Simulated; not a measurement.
# N2 (triplet): inputs that go wrong

3 inputs are run for N2 (triplet) as typed; the log has to tell whether the result can be used and what must change.

Computed with an electronic-structure code, Gaussian basis. Level: the settings change from run to run.

19 further runs of the same task are left out: 8 that didn't finish, 11 set aside as unsound or not needed. Runs told in other sessions of the task aren't counted.

### Step 1. What is computed

The geometry is a PBE0/def2-TZVP stationary point (not a proven minimum).

2 atoms, charge 0, spin multiplicity 3.

Atoms are counted from 1 here; the program's logs count them from 0.

Bond lengths: N1–N2 1.266 Å.

### Step 2. Input 1

Contents of in.yaml:

```yaml
crystal:
  periodic: [false, false, false]
  atoms:
    - {symbol: N, position_ang: [0.000000, 0.000000, 0.000000]}
    - {symbol: N, position_ang: [0.000000, 0.000000, 1.266308]}
basis:
  gaussian: {orbitals: STO-3G}
magnetization: {spin_polarized: false, initial_magnetization: 2}
correlation: {method: fic_mrcisd_q, electrons: valence, active_space: {window: {electrons: 4, orbitals: 4}, places: [1, 2]}}
accuracy: high
scf: {lower_state_search: light}
```

Command:

```sh
$ dft run in.yaml --threads 1 --pin off --events-out ev --progress --plain --max-ram 2393MiB
```

What it wrote:

```text
Error: invalid value for `correlation.active_space`: name one of window, places and ras
```

Wall time 0.03 s (1 thread of Arm Neoverse V1, shared host).

**Diagnosis.** The run was refused. The active space is defined twice. Cure: keep one definition.

### Step 3. Input 2

Contents of in.yaml:

```yaml
crystal:
  periodic: [false, false, false]
  atoms:
    - {symbol: N, position_ang: [0.000000, 0.000000, 0.000000]}
    - {symbol: N, position_ang: [0.000000, 0.000000, 1.266308]}
basis:
  gaussian: {orbitals: "6-31G*"}
magnetization: {spin_polarized: false, initial_magnetization: 2}
correlation: {active_space: {window: {electrons: 4, orbitals: 4}, states: [{multiplicity: 3, irrep: 12, weights: [1]}]}}
```

Launched as before.

What it wrote:

```text
Functional definition: HF
  name "HF"
  cite "Fock, Z. Phys. 61, 126 (1930) doi:10.1007/BF01340294"
  parent pbe
  exchange = exact_x
  correlation = 0
477 factors; integrals over basis functions are off by at most 1.0e-7 eV
mean field evaluation 1: about -2956.2832 eV, gradient 8.6e0 eV
mean field evaluation 2: about -2956.2838 eV, gradient 8.6e0 eV
mean field evaluation 4: about -2956.5855 eV, gradient 6.5e-1 eV
mean field evaluation 8: about -2956.5873 eV, gradient 1.3e-6 eV
mean field evaluation 16: about -2958.9050 eV, gradient 1.5e-1 eV
mean field evaluation 32: about -2958.9054 eV, gradient 7.1e-7 eV
mean field evaluation 64: about -2956.2828 eV, gradient 8.6e0 eV
mean field -2958.90539050 eV, -108.7377674827 hartree, gradient 2.2e-6 eV, S^2 2.000000; 10 other end points of the search recorded, 0 dependent functions left out
reference -2958.90539050 eV, -108.7377674827 hartree; 8, 6 occupied and 22, 24 virtual orbitals, 477 factors
Error: the irrep 12 is not accepted for these orbitals, which take Ag, B3u, B2u, B1g, B1u, B2g, B3g, Au, or 1 to 8
```

It took 0.33 s on 1 thread of Arm Neoverse V1, shared host.

**Diagnosis.** The run stopped with an error. The symmetry label isn't among those of the (sub)group in which the program labels its orbitals. To mend it, name an irrep that the log lists.

### Step 4. Input 3

Contents of in.yaml:

```yaml
crystal:
  periodic: [false, false, false]
  atoms:
    - {symbol: N, position_ang: [0.000000, 0.000000, 0.000000]}
    - {symbol: N, position_ang: [0.000000, 0.000000, 1.266308]}
basis:
  gaussian: {orbitals: "6-31++G**"}
magnetization: {spin_polarized: false, initial_magnetization: 10}
correlation: {method: ccsd_t, electrons: all}
scf: {lower_state_search: off}
```

Same command.

What it wrote:

```text
Functional definition: HF
  name "HF"
  cite "Fock, Z. Phys. 61, 126 (1930) doi:10.1007/BF01340294"
  parent pbe
  exchange = exact_x
  correlation = 0
these checks for a lower state are left out or cut short: stability, starts, cluster_reference, orbital_swaps, neighbouring_geometries, increment
352 factors; integrals over basis functions are off by at most 1.3e-3 eV
mean field evaluation 1: about -2882.6464 eV, gradient 5.5e1 eV
mean field evaluation 2: about -2882.6566 eV, gradient 5.5e1 eV
mean field evaluation 4: about -2907.7540 eV, gradient 4.2e0 eV
mean field evaluation 8: about -2907.6961 eV, gradient 2.8e0 eV
mean field evaluation 16: about -2907.8731 eV, gradient 4.8e-6 eV
mean field -2907.87307788 eV, -106.8623645848 hartree, gradient 4.8e-6 eV, S^2 30.000000; 0 other end points of the search recorded, 0 dependent functions left out
reference -2907.87307788 eV, -106.8623645848 hartree; 12, 2 occupied and 26, 36 virtual orbitals, 352 factors
second order -1.39597162 eV of doubles, -0.00308640 eV of singles
cycle   1  -1.60558465 eV  change   -2.1e-1 eV  update   2.9e-2
cycle   2  -1.67200146 eV  change   -6.6e-2 eV  update   1.3e-2
cycle   3  -1.66807164 eV  change    3.9e-3 eV  update   4.6e-3
cycle   4  -1.66815458 eV  change   -8.3e-5 eV  update   1.1e-3
cycle   5  -1.66842335 eV  change   -2.7e-4 eV  update   3.4e-4
cycle   6  -1.66836479 eV  change    5.9e-5 eV  update   1.3e-4
cycle   7  -1.66837921 eV  change   -1.4e-5 eV  update   2.7e-5
cycle   8  -1.66837568 eV  change    3.5e-6 eV  update   4.8e-6
perturbative correction -0.01097637 eV, -0.0004033742 hartree
Total energy: -2909.55242993 eV, -106.9240796345 hartree
Checks for a lower state left out: stability, starts, cluster_reference, orbital_swaps, neighbouring_geometries, increment
```

It took 0.66 s on 1 thread of Arm Neoverse V1, shared host.

What is wrong: The run converged, which proves nothing about the input. Far too many unpaired electrons are asked for. Its energy belongs to the state of multiplicity 11, not to the triplet that was meant. Cure: set initial_magnetization to that of the wanted state.

### Step 5. Summary

```csv
input,level,ended,cause,time
1,"MRCISD+Q(4,4)/STO-3G",refused,the active space is defined twice,0.03 s
2,"CASSCF(4,4)/6-31G*",stopped by an error,the symmetry label isn't among those of the (sub)group in which the program labels its orbitals,0.33 s
3,CCSD(T) on ROHF/6-31++G**,converged,far too many unpaired electrons are asked for,0.66 s
```

1 refused, 1 stopped by an error, 1 converged. The input that converges on a wrong geometry or spin is the dangerous one: no error points at it, so geometry and ⟨S²⟩ have to be checked.

Huber and Herzberg's tables give the ground state of this molecule as 1Σg+; the runs here treat another spin state.
